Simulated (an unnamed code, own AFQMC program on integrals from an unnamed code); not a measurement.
# BH2O+ (singlet): quantum Monte Carlo beside coupled cluster, cc-pVDZ, part 2 of 3

The steps go on from the part before.

## Step 11: B2PLYP (unrestricted)

The input, in.yaml:

```yaml
crystal:
  periodic: [false, false, false]
  atoms:
    - {symbol: B, position_ang: [0.000000, 0.000000, 0.668909]}
    - {symbol: O, position_ang: [0.000000, 0.000000, -0.612266]}
    - {symbol: H, position_ang: [0.000000, 1.050271, 1.272063]}
    - {symbol: H, position_ang: [0.000000, -1.050271, 1.272063]}
basis:
  gaussian: {orbitals: cc-pVDZ}
total_charge: 1
magnetization: {spin_polarized: true, initial_magnetization: 0}
hamiltonian: {xc: {name: B2PLYP}}
correlation: {electrons: outside_noble_gas}
```

On the command line:

```
$ dft run in.yaml --threads 1 --pin off --events-out ev --progress --plain --max-ram 5632MiB --backend cpu
```

Standard output, shortened:

```text
Functional definition: B2PLYP
  name "B2PLYP"
  cite "Grimme, J. Chem. Phys. 124, 034108 (2006) doi:10.1063/1.2148954"
  cite "Becke, Phys. Rev. A 38, 3098 (1988) doi:10.1103/PhysRevA.38.3098"
  cite "Lee, Yang & Parr, Phys. Rev. B 37, 785 (1988) doi:10.1103/PhysRevB.37.785"
[...]
344 factors; integrals over basis functions are off by at most 7.1e-4 eV
[...]
mean field -2737.94091221 eV, -100.6174726808 hartree, gradient 2.0e-6 eV, S^2 0.506119; 8 other end points of the search recorded, 0 dependent functions left out
2 core orbitals not correlated: weight in the atoms' cores, before any rotation towards them, 1.000 or more for the frozen orbitals, at most 0.000 for the correlated occupied ones
reference -2737.94101109 eV, -100.6174763143 hartree; 5, 5 occupied and 31, 31 virtual orbitals, 344 factors
second order -8.18157281 eV of doubles, -0.00000000 eV of singles
Total energy: -2740.15003574 eV, -100.6986564732 hartree
```

It took 2.8 s on 1 thread of AMD EPYC 7R13 (Zen 3), shared host; peak memory 1.5 GiB.

From the report: ⟨S²⟩ of the determinant 0.506 (pure singlet: 0.00). The determinant of B2PLYP (⟨S²⟩ 0.51) is far from a pure spin state, so its energy mixes those of several spin states; that is harmless only where they are near-degenerate.

## Step 12: CCSD(T) on RHF

Changes to in.yaml since step 11:

```diff
@@ -8,6 +8,5 @@
 basis:
-  gaussian: {orbitals: cc-pVDZ}
+  gaussian: {orbitals: "def2-QZVPP.json"}
 total_charge: 1
-magnetization: {spin_polarized: true, initial_magnetization: 0}
-hamiltonian: {xc: {name: B2PLYP}}
-correlation: {electrons: outside_noble_gas}
+magnetization: {spin_polarized: false}
+correlation: {method: ccsd_t, electrons: outside_noble_gas}
```

On the command line:

```
$ dft run in.yaml --threads 1 --pin off --events-out ev --progress --plain --max-ram 16896MiB --backend cuda --devices 0, --max-vram 18GiB
```

Standard output, shortened:

```text
Functional definition: HF
  name "HF"
  cite "Fock, Z. Phys. 61, 126 (1930) doi:10.1007/BF01340294"
  parent pbe
[...]
1058 factors; integrals over basis functions are off by at most 1.1e-3 eV
[...]
mean field -2728.55143893 eV, -100.2724159020 hartree, gradient 1.8e-6 eV, S^2 0.000000; 1 other end points of the search recorded, 0 dependent functions left out; unrestricted orbitals would lower it
[...]
reference -2728.55143893 eV, -100.2724159020 hartree; 5, 5 occupied and 167, 167 virtual orbitals, 1058 factors
second order -9.20010617 eV of doubles, -0.00000000 eV of singles
cycle   1  -9.22348189 eV  change   -2.3e-2 eV  update   1.7e-1
[...]
cycle  12  -10.11192000 eV  change    3.0e-6 eV  update   7.5e-6
perturbative correction -0.63847036 eV, -0.0234633531 hartree
Total energy: -2739.30182929 eV, -100.6674854608 hartree
```

It took 2.7 s on 1 × NVIDIA H100 80GB HBM3 with 1 thread of AMD EPYC 7R13 (Zen 3), shared host; peak host memory 1.5 GiB.

From the report: correlation -10.7504 eV; T1 0.069; largest double amplitude 0.22.

## Step 13: PBE (unrestricted)

Changes to in.yaml since step 12:

```diff
@@ -8,5 +8,6 @@
 basis:
-  gaussian: {orbitals: "def2-QZVPP.json"}
+  gaussian: {orbitals: def2-TZVP}
 total_charge: 1
-magnetization: {spin_polarized: false}
-correlation: {method: ccsd_t, electrons: outside_noble_gas}
+magnetization: {spin_polarized: true, initial_magnetization: 0}
+hamiltonian: {xc: {name: PBE}}
+output: {orbitals: {seedname: orbitals}}
```

On the command line:

```
$ dft run in.yaml --threads 1 --pin off --events-out ev --progress --plain --max-ram 5632MiB --backend cpu
```

Standard output, shortened:

```text
Functional definition: PBE
  name "PBE"
  cite "Perdew, Burke & Ernzerhof, Phys. Rev. Lett. 77, 3865 (1996) doi:10.1103/PhysRevLett.77.3865"
  parent pbe
[...]
408 factors; their error is unknown
[...]
mean field -2740.84682024 eV, -100.7242628311 hartree, gradient 1.2e-5 eV, S^2 0.000000; 6 other end points of the search recorded, 0 dependent functions left out
reference -2740.84684798 eV, -100.7242638507 hartree; 7, 7 occupied and 67, 67 virtual orbitals, 408 factors
Total energy: -2740.84684798 eV, -100.7242638507 hartree
```

Wall time 1.6 s (1 thread of AMD EPYC 7R13 (Zen 3), shared host); peak memory 1.5 GiB.

From the report: ⟨S²⟩ of the determinant 0.000 (pure singlet: 0.00).

## Step 14: r2SCAN (unrestricted)

Changes to in.yaml since step 13:

```diff
@@ -11,3 +11,2 @@
 magnetization: {spin_polarized: true, initial_magnetization: 0}
-hamiltonian: {xc: {name: PBE}}
-output: {orbitals: {seedname: orbitals}}
+hamiltonian: {xc: {name: r2SCAN}}
```

The command is unchanged.

Standard output, shortened:

```text
Functional definition: r2SCAN
  name "r2SCAN"
  cite "Furness, Kaplan, Ning, Perdew & Sun, J. Phys. Chem. Lett. 11, 8208 (2020) doi:10.1021/acs.jpclett.0c02405"
  cite "Furness, Kaplan, Ning, Perdew & Sun, J. Phys. Chem. Lett. 11, 9248 (2020) doi:10.1021/acs.jpclett.0c03077"
  parent r2scan
[...]
408 factors; their error is unknown
[...]
mean field -2742.37942442 eV, -100.7805849959 hartree, gradient 3.1e-6 eV, S^2 0.114408; 8 other end points of the search recorded, 0 dependent functions left out
reference -2742.37943287 eV, -100.7805853064 hartree; 7, 7 occupied and 67, 67 virtual orbitals, 408 factors
Total energy: -2742.37943287 eV, -100.7805853064 hartree
```

Wall time 15 s (1 thread of AMD EPYC 7R13 (Zen 3), shared host); peak memory 1.5 GiB.

From the report: ⟨S²⟩ of the determinant 0.114 (pure singlet: 0.00).

## Step 15: PBE0 (unrestricted)

Changes to in.yaml since step 14:

```diff
@@ -11,2 +11,3 @@
 magnetization: {spin_polarized: true, initial_magnetization: 0}
-hamiltonian: {xc: {name: r2SCAN}}
+hamiltonian: {xc: {name: PBE0}}
+output: {orbitals: {seedname: orbitals}}
```

The command is unchanged.

Standard output, shortened:

```text
Functional definition: PBE0
  name "PBE0"
  cite "Adamo & Barone, J. Chem. Phys. 110, 6158 (1999) doi:10.1063/1.478522"
  cite "Perdew, Burke & Ernzerhof, Phys. Rev. Lett. 77, 3865 (1996) doi:10.1103/PhysRevLett.77.3865"
  parent pbe
[...]
408 factors; their error is unknown
[...]
mean field -2740.45578598 eV, -100.7098925870 hartree, gradient 4.0e-6 eV, S^2 0.190660; 7 other end points of the search recorded, 0 dependent functions left out
reference -2740.45580593 eV, -100.7098933203 hartree; 7, 7 occupied and 67, 67 virtual orbitals, 408 factors
Total energy: -2740.45580593 eV, -100.7098933203 hartree
```

It took 4.1 s on 1 thread of AMD EPYC 7R13 (Zen 3), shared host; peak memory 1.5 GiB.

From the report: ⟨S²⟩ of the determinant 0.191 (pure singlet: 0.00).

## Step 16: B3LYP (unrestricted)

Changes to in.yaml since step 15:

```diff
@@ -11,3 +11,2 @@
 magnetization: {spin_polarized: true, initial_magnetization: 0}
-hamiltonian: {xc: {name: PBE0}}
-output: {orbitals: {seedname: orbitals}}
+hamiltonian: {xc: {name: B3LYP}}
```

Same command.

Standard output, shortened:

```text
Functional definition: B3LYP
  name "B3LYP"
  cite "Stephens, Devlin, Chabalowski & Frisch, J. Phys. Chem. 98, 11623 (1994) doi:10.1021/j100096a001"
  cite "Becke, Phys. Rev. A 38, 3098 (1988) doi:10.1103/PhysRevA.38.3098"
  cite "Lee, Yang & Parr, Phys. Rev. B 37, 785 (1988) doi:10.1103/PhysRevB.37.785"
  cite "Vosko, Wilk & Nusair, Can. J. Phys. 58, 1200 (1980) doi:10.1139/p80-159"
[...]
408 factors; their error is unknown
[...]
mean field -2744.02651260 eV, -100.8411143702 hartree, gradient 7.4e-6 eV, S^2 0.061725; 5 other end points of the search recorded, 0 dependent functions left out
reference -2744.02667700 eV, -100.8411204115 hartree; 7, 7 occupied and 67, 67 virtual orbitals, 408 factors
Total energy: -2744.02667700 eV, -100.8411204115 hartree
```

It took 3.3 s on 1 thread of AMD EPYC 7R13 (Zen 3), shared host; peak memory 1.5 GiB.

From the report: ⟨S²⟩ of the determinant 0.062 (pure singlet: 0.00).

## Step 17: wB97M-V (unrestricted)

Changes to in.yaml since step 16:

```diff
@@ -11,2 +11,3 @@
 magnetization: {spin_polarized: true, initial_magnetization: 0}
-hamiltonian: {xc: {name: B3LYP}}
+hamiltonian: {xc: {name: wB97M-V}}
+output: {orbitals: {seedname: orbitals}}
```

Launched as before.

Standard output, shortened:

```text
Functional definition: wB97M-V
  name "wB97M-V"
  cite "Mardirossian & Head-Gordon, J. Chem. Phys. 144, 214110 (2016) doi:10.1063/1.4952647"
  cite "Becke, J. Chem. Phys. 107, 8554 (1997) doi:10.1063/1.475007"
  cite "Vydrov & Van Voorhis, J. Chem. Phys. 133, 244103 (2010) doi:10.1063/1.3521275"
  # Of w^i u^j: cxij and so on, Table III.
[...]
  gx(w, u) = 1 - cx + cx01*u + cx10*w
[...]
      + integral(e_c_pw_mod_opposite_spin*gos(b97_w_opposite, b97_u_opposite)) + vv10(b, c)
408 factors; their error is unknown
115 factors; integrals over basis functions are off by at most 2.2e-5 eV
[...]
mean field -2742.67263685 eV, -100.7913603540 hartree, gradient 6.9e-6 eV, S^2 0.024231; 4 other end points of the search recorded, 0 dependent functions left out
reference -2742.67267015 eV, -100.7913615776 hartree; 7, 7 occupied and 67, 67 virtual orbitals, 408 factors
Total energy: -2742.67267015 eV, -100.7913615776 hartree
```

It took 10 s on 1 thread of AMD EPYC 7R13 (Zen 3), shared host; peak memory 1.5 GiB.

From the report: ⟨S²⟩ of the determinant 0.024 (pure singlet: 0.00).

## Step 18: B2PLYP (unrestricted)

Changes to in.yaml since step 17:

```diff
@@ -11,3 +11,3 @@
 magnetization: {spin_polarized: true, initial_magnetization: 0}
-hamiltonian: {xc: {name: wB97M-V}}
-output: {orbitals: {seedname: orbitals}}
+hamiltonian: {xc: {name: B2PLYP}}
+correlation: {electrons: outside_noble_gas}
```

Same command.

Standard output, shortened:

```text
Functional definition: B2PLYP
  name "B2PLYP"
  cite "Grimme, J. Chem. Phys. 124, 034108 (2006) doi:10.1063/1.2148954"
  cite "Becke, Phys. Rev. A 38, 3098 (1988) doi:10.1103/PhysRevA.38.3098"
  cite "Lee, Yang & Parr, Phys. Rev. B 37, 785 (1988) doi:10.1103/PhysRevB.37.785"
[...]
500 factors; integrals over basis functions are off by at most 1.7e-3 eV
[...]
mean field -2738.86953263 eV, -100.6515988519 hartree, gradient 7.5e-6 eV, S^2 0.529965; 8 other end points of the search recorded, 0 dependent functions left out
2 core orbitals not correlated: weight in the atoms' cores, before any rotation towards them, 1.000 or more for the frozen orbitals, at most 0.000 for the correlated occupied ones
reference -2738.86963441 eV, -100.6516025922 hartree; 5, 5 occupied and 67, 67 virtual orbitals, 500 factors
second order -9.80547199 eV of doubles, -0.00000000 eV of singles
Total energy: -2741.51711185 eV, -100.7488955935 hartree
```

It took 5.5 s on 1 thread of AMD EPYC 7R13 (Zen 3), shared host; peak memory 1.5 GiB.

From the report: ⟨S²⟩ of the determinant 0.530 (pure singlet: 0.00). The determinant of B2PLYP (⟨S²⟩ 0.53) is far from a pure spin state, so its energy mixes those of several spin states; that is harmless only where they are near-degenerate.

## Step 19: Phaseless AFQMC, CISD trial on RHF

It reads the integrals that the CCSD(T) run on this determinant wrote.

On the command line:

```
$ afqmc ham --method phaseless --trial cisd --walkers 4000 --populations 20 --least-time 60 --time-step 0.005 --steps-per-block 50 --equilibration-blocks 28 --max-blocks 4000 --target-error 0.00019 --factor-cut 1e-05 --seed 1318 --release-times 0.24,0.51,0.99,1.62,2.4 --release-step 0.03 --release-every 3 --taylor-order 6
```

Standard output:

```text
orbitals 36  electrons 5 5  factors 275 of 344
reference energy -100.23465813 Eh
CCSD correlation -0.29875920 Eh in 14 cycles, weight of the determinant in the CISD state 0.7925
energy of the start -100.533423 Eh
 block  time / (1/Eh)  mean weight  energy / Eh
     1     0.250  0.9997  -100.530801
     2     0.500  1.0001  -100.534800
     3     0.750  0.9999  -100.538235
     4     1.000  0.9998  -100.540398
     5     1.250  0.9994  -100.542716
     6     1.500  1.0000  -100.543349
     7     1.750  0.9999  -100.544022
     8     2.000  1.0000  -100.545286
     9     2.250  0.9997  -100.545800
    10     2.500  1.0004  -100.546610
    13     3.250  1.0001  -100.548428
    16     4.000  0.9999  -100.548997
    19     4.750  1.0000  -100.548691
    22     5.500  1.0002  -100.550851
    25     6.250  1.0001  -100.548771
    28     7.000  0.9998  -100.550324
    31     7.750  1.0003  -100.551657
    34     8.500  1.0001  -100.549700
    37     9.250  0.9998  -100.550229
    40    10.000  1.0002  -100.550628
    43    10.750  0.9997  -100.547378
    46    11.500  0.9999  -100.547876
    49    12.250  1.0002  -100.548016
    52    13.000  1.0004  -100.550497
    55    13.750  0.9995  -100.551322
    58    14.500  1.0005  -100.549088
    61    15.250  1.0001  -100.549366
    64    16.000  0.9998  -100.549741
    67    16.750  1.0000  -100.548637
    70    17.500  0.9996  -100.550470
    73    18.250  0.9996  -100.549596
    76    19.000  0.9999  -100.550072
    79    19.750  1.0000  -100.547744
    82    20.500  0.9999  -100.548932
    85    21.250  1.0000  -100.548834
    88    22.000  0.9999  -100.549836
    91    22.750  1.0000  -100.549602
    94    23.500  1.0005  -100.550215
    97    24.250  1.0001  -100.547623
   100    25.000  1.0002  -100.551368
   103    25.750  0.9998  -100.550003
   106    26.500  0.9998  -100.547281
   109    27.250  1.0000  -100.549564
   112    28.000  0.9993  -100.547928
   115    28.750  1.0000  -100.546389
   118    29.500  1.0001  -100.549029
   121    30.250  1.0003  -100.549257
   124    31.000  1.0001  -100.549695
   127    31.750  1.0001  -100.548132
error from the spread of 20 populations
released: time / (1/Eh)  energy / Eh  error  mean overlap
  0.24  -100.549961  0.000168  0.9980
  0.51  -100.550457  0.000177  0.9973
  0.99  -100.550846  0.000196  0.9949
  1.62  -100.550960  0.000271  0.9954
  2.40  -100.551089  0.000230  0.9980
energy -100.549271 +/- 0.000165 Eh
```

Energy -2736.0850 ± 0.0045 eV. Caveats: constraint bias not in the error.

## Step 20: Free-projection AFQMC, first-order trial on RHF (settings varied)

It reads the integrals that the CCSD(T) run on this determinant wrote.

On the command line:

```
$ afqmc ham --method free --trial mp1 --walkers 50 --time-step 0.01 --max-blocks 30 --target-error 0.00076 --factor-cut 1e-05 --seed 7088 --times 0.0,0.4,0.8,1.6,2.4 --taylor-order 8
```

Standard output:

```text
orbitals 36  electrons 5 5  factors 275 of 344
reference energy -100.23465813 Eh
CCSD correlation -0.29875920 Eh in 14 cycles, weight of the determinant in the CISD state 0.7925
repeat  energy at the last time / Eh  error
    10  -100.553853  0.002961
    20  -100.549768  0.002784
    30  -100.548311  0.002451
time / (1/Eh)  energy / Eh  error  mean overlap
  0.00  -100.533496  0.000883  1.1208
  0.40  -100.544270  0.000794  1.1564
  0.80  -100.546410  0.001135  1.1591
  1.60  -100.548064  0.001342  1.1551
  2.40  -100.548311  0.002451  1.1478
energy -100.548311 +/- 0.002451 Eh
```

Energy -2736.0589 ± 0.0667 eV. The run doesn't count as converged. Caveats: remainder of the start not in the error; error above the target.

(Continued in part 3 of 3.)
